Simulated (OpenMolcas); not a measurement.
# HF/aug-cc-pVQZ (RICD fitting) run of H2S (hydrogen sulfide)

What is the vertical singlet–triplet gap of H2S (hydrogen sulfide) at HF/aug-cc-pVQZ (RICD fitting)? 

Program for the calculation: OpenMolcas 26.06.

1 further run of the same task is left out (set aside as unsound or not needed).

**Measured values to compare with.**

From NIST CCCBDB, for the gas: dipole moment 0.97 D.

How close the calculation comes is told below.

**1. The structure to begin with**

H2S has 3 atoms, charge 0, and is taken as a singlet. SMILES: `S`. The shape is that of a PBE0-D4/def2-TZVP optimisation.

Bond lengths: S1–H2 1.341 Å, S1–H3 1.341 Å. Angles: H2–S1–H3 92.3°.

**2. Energy and forces at HF/aug-cc-pVQZ (RICD fitting)**

File job.inp:

```
* H2S Hartree-Fock
&GATEWAY
BasLib=$CurrDir
Coord
3
angstrom
S        0.495500      -0.280600       0.243900
H        0.097900       0.997700       0.162400
H       -0.593400      -0.717100      -0.406300
Basis=aug-cc-pVQZ
Group=NoSym
RICD
&SEWARD
&SCF
PrOrbitals=1 1
&ALASKA
```

The basis set aug-cc-pVQZ is read from a file made from the Basis Set Exchange's data (not shown).

Started as:

```console
$ export MOLCAS_MEM=1860
$ pymolcas job.inp > job.log
```

Log:

```text
--- Start Module: gateway ---
[...]
--- Stop Module: gateway /rc=_RC_ALL_IS_WELL_ ---
[...]
      Basis functions          176
[...]
--- Start Module: scf ---
[...]
       Convergence after   9 Iterations
[...]
::    Total SCF energy                               -398.7180225051
[...]
      Total spin, S                                     0.0000000000
[...]
      Total electronic charge=   18.000000
      Total            charge=   -0.000000
[...]
      Dipole Moment (debye):
      Origin of the operator (angstrom)=    0.4514   -0.2556    0.2222
                   X= -8.6286E-01               Y=  4.8868E-01               Z= -4.2472E-01           Total=  1.0788E+00
      Quadrupole Moment (debye*angstrom):
[...]
--- Stop Module: scf /rc=_RC_ALL_IS_WELL_ ---
[...]
--- Start Module: alaska ---
[...]
 *              Molecular gradients               *
 **************************************************
  Irreducible representation: a
 ------------------------------------------------------------------------------------------
                              X                       Y                       Z
 ------------------------------------------------------------------------------------------
  S1                1.09715192682796E-02   -6.17967069968905E-03    5.40407403821730E-03
  H2               -4.19441434999612E-03    6.25712983294857E-03   -1.64358505769080E-03
  H3               -6.77710497704309E-03   -7.74591367207478E-05   -3.76048900805692E-03
 ------------------------------------------------------------------------------------------
--- Stop Module: alaska /rc=_RC_ALL_IS_WELL_ ---
[...]
```

Run time: 20 s. Hardware: 1 thread of Intel Xeon Platinum 8488C (Sapphire Rapids), shared host; peak memory 0.64 GiB.

**3. The triplet, same level**

job.inp: that of step 2 with these lines changed.

```diff
@@ -1,2 +1 @@
-* H2S Hartree-Fock
 &GATEWAY
@@ -14,2 +13,4 @@
 &SCF
+UHF
+Spin=3
 PrOrbitals=1 1
```

The basis set aug-cc-pVQZ is read from a file made from the Basis Set Exchange's data (not shown).

Started as:

```console
$ export MOLCAS_MEM=1860
$ pymolcas job.inp > job.log
```

Log:

```text
--- Start Module: gateway ---
[...]
--- Stop Module: gateway /rc=_RC_ALL_IS_WELL_ ---
[...]
      Basis functions          176
[...]
--- Start Module: scf ---
[...]
       Convergence after  16 Iterations
[...]
::    Total SCF energy                               -398.5270731163
[...]
      Total spin, S                                     1.0076735771
[...]
      Total electronic charge=   18.000000
      Total            charge=   -0.000000
[...]
      Dipole Moment (debye):
      Origin of the operator (angstrom)=    0.4514   -0.2556    0.2222
                   X= -4.7496E-01               Y=  2.7239E-01               Z= -2.3342E-01           Total=  5.9520E-01
      Quadrupole Moment (debye*angstrom):
[...]
--- Stop Module: scf /rc=_RC_ALL_IS_WELL_ ---
[...]
--- Start Module: alaska ---
[...]
 *              Molecular gradients               *
 **************************************************
  Irreducible representation: a
 ------------------------------------------------------------------------------------------
                              X                       Y                       Z
 ------------------------------------------------------------------------------------------
  S1               -7.83315091463241E-02    4.41379453390829E-02   -3.85812580430989E-02
  H2                3.26010269898438E-02   -3.81179848147220E-02    1.39156235285214E-02
  H3                4.57304820891364E-02   -6.01996054662923E-03    2.46656344850664E-02
 ------------------------------------------------------------------------------------------
--- Stop Module: alaska /rc=_RC_ALL_IS_WELL_ ---
[...]
```

Run time: 40 s. Hardware: 1 thread of Intel Xeon Platinum 8488C (Sapphire Rapids), shared host; peak memory 0.64 GiB.

**4. Summary of results**

At HF/aug-cc-pVQZ (RICD fitting):

| quantity | value |
| --- | --- |
| singlet: total energy | -398.71802 Eh |
| singlet: dipole moment | 1.08 D |
| singlet: HOMO energy | -10.49 eV |
| singlet: LUMO energy | 0.68 eV |
| singlet: HOMO–LUMO gap | 11.17 eV |
| singlet: largest force on an atom | 0.705 eV/Å |
| triplet: total energy | -398.52707 Eh |
| triplet: dipole moment | 0.60 D |
| triplet: HOMO energy (highest over α and β) | -4.55 eV |
| triplet: LUMO energy (lowest over α and β) | -0.72 eV |
| triplet: ⟨S²⟩ | 2.023 |
| triplet: largest force on an atom | 5.031 eV/Å |
| vertical energy of the triplet above the singlet | 5.196 eV |

What this shows: At this shape the triplet lies 5.20 eV (501 kJ/mol) above the singlet. The largest force (singlet) is 0.70 eV/Å: the shape isn't a stationary point for this species at this level. At HF/aug-cc-pVQZ: Experiment gives 0.97 D for the dipole moment (NIST CCCBDB), so the computed value is 0.11 D (11 %) too high.
